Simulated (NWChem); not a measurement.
**BP86/pcseg-2 run of CS (carbon monosulfide)**

What is the vertical ionisation energy of CS (carbon monosulfide) at BP86/pcseg-2? 

Program for the calculation: NWChem 7.3.0.

2 further runs of the same task are left out: 2 set aside as unsound or not needed.

**The experiment to reproduce.**

From NIST CCCBDB, for the gas: dipole moment 1.98 D.

The runs below are set against these values where they give the same quantity.

### Step 1. Starting point

CS: 2 atoms, total charge 0, spin state singlet. SMILES: `[C-]#[S+]`. Geometry: the measured bond length.

Bond lengths: C1–S2 1.535 Å.

### Step 2. The energy at BP86/pcseg-2

File cs.xyz:

```xyz
2
CS energy
C      0.000000     0.000000     0.000000
S      0.000000     0.000000     1.534941
```

File cs.nw:

```
echo
start cs
title "CS energy"
memory 2200 mb

geometry units angstrom noautosym nocenter noautoz
  load cs.xyz
end

basis spherical bse
  * library pcseg-2
end

dft
  xc becke88 perdew86
  grid fine
  convergence energy 1e-08
  iterations 100
  mulliken
  noprint "final vectors analysis"
end

task dft energy
```

Launch:

```sh
$ nwchem cs.nw > cs.out
```

What it wrote:

```text
[...]
          Wavefunction type:  closed shell.
          No. of atoms     :     2
          No. of electrons :    22
[...]
          Charge           :     0
          Spin multiplicity:     1
[...]
          AO basis - number of functions:    64
[...]
              XC Information
              --------------
                    Becke 1988 Exchange Functional  1.000
                Perdew 1981 Correlation Functional  1.000 local
                Perdew 1986 Correlation Functional  1.000 non-local
[...]
 d= 0,ls=0.0,diis     1   -436.2601954892 -4.69D+02  1.03D-02  6.28D-01     1.7
[...]
 d= 0,ls=0.0,diis    11   -436.2892266153 -5.68D-10  4.34D-08  8.91D-12     8.9
         Total DFT energy =     -436.289226615273
      One electron energy =     -666.072208765745
           Coulomb energy =      227.702136713653
    Exchange-Corr. energy =      -31.015551039638
 Nuclear repulsion energy =       33.096396476458
[...]
      Total Density - Mulliken Population Analysis
     ---------------------------------------------
    Atom       Charge   Shell Charges
 -----------   ------   -------------------------------------------------------
    1 C    6     6.14   2.00  0.65  0.84  0.41  1.02  0.99  0.17  0.01  0.05  0.00
    2 S   16    15.86   2.01  0.39  1.58  1.08  0.81  5.90  0.92  2.34  0.75  0.01  0.07  0.01
[...]
```

It took 9.6 s on 1 thread of Intel Xeon Platinum 8488C (Sapphire Rapids), shared host; peak memory 0.11 GiB.

### Step 3. The doublet cation, same level

File cs.xyz:

```xyz
2

C      0.000000     0.000000     0.000000
S      0.000000     0.000000     1.534941
```

File cs.nw:

```
echo
START cs
memory 2200 mb
charge 1
GEOMETRY units angstroms noautosym nocenter noautoz
  load format xyz cs.xyz
END
BASIS spherical bse
  C library pcseg-2
  S library pcseg-2
END
DFT
  xc becke88 perdew86
  mult 2
  grid fine
  convergence energy 1e-08
  maxiter 100
  mulliken
  noprint "final vectors analysis"
END
TASK dft energy
```

Launch:

```sh
$ nwchem cs.nw > cs.out
```

What it wrote:

```text
[...]
          Wavefunction type:  spin polarized.
          No. of atoms     :     2
          No. of electrons :    21
[...]
          Charge           :     1
          Spin multiplicity:     2
[...]
          AO basis - number of functions:    64
[...]
              XC Information
              --------------
                    Becke 1988 Exchange Functional  1.000
                Perdew 1981 Correlation Functional  1.000 local
                Perdew 1986 Correlation Functional  1.000 non-local
[...]
 d= 0,ls=0.0,diis     1   -435.5459667822 -4.69D+02  2.07D-02  1.22D+00     1.7
[...]
 d= 0,ls=0.0,diis    14   -435.8695903752 -5.02D-10  1.97D-08  6.63D-13    16.3
[...]
         Total DFT energy =     -435.869590375180
      One electron energy =     -658.704140095772
           Coulomb energy =      220.435560876177
    Exchange-Corr. energy =      -30.697407632042
 Nuclear repulsion energy =       33.096396476458
[...]
      Total Density - Mulliken Population Analysis
     ---------------------------------------------
    Atom       Charge   Shell Charges
 -----------   ------   -------------------------------------------------------
    1 C    6     5.62   2.00  0.62  0.74  0.07  1.05  1.01  0.08  0.00  0.04  0.00
    2 S   16    15.38   2.01  0.39  1.58  1.16  0.78  5.90  0.87  2.17  0.44  0.01  0.09  0.01
[...]
      <S2> =      0.7800 (Exact =     0.7500)
[...]
```

Run time: 17 s. Hardware: 1 thread of Intel Xeon Platinum 8488C (Sapphire Rapids), shared host; peak memory 0.11 GiB.

### Step 4. Results

At BP86/pcseg-2:

| quantity | value |
| --- | --- |
| singlet CS: total energy | -436.28923 Eh |
| singlet CS: dipole moment | 1.92 D |
| doublet cation: total energy | -435.86959 Eh |
| doublet cation: ⟨S²⟩ | 0.780 |
| vertical ionisation energy (to the doublet cation) | 11.419 eV |

What this shows: Removing an electron at fixed nuclei costs 11.42 eV (263 kcal/mol). At BP86/pcseg-2: Experiment gives 1.98 D for the dipole moment (NIST CCCBDB), so the computed value is 0.06 D (3 %) too low.
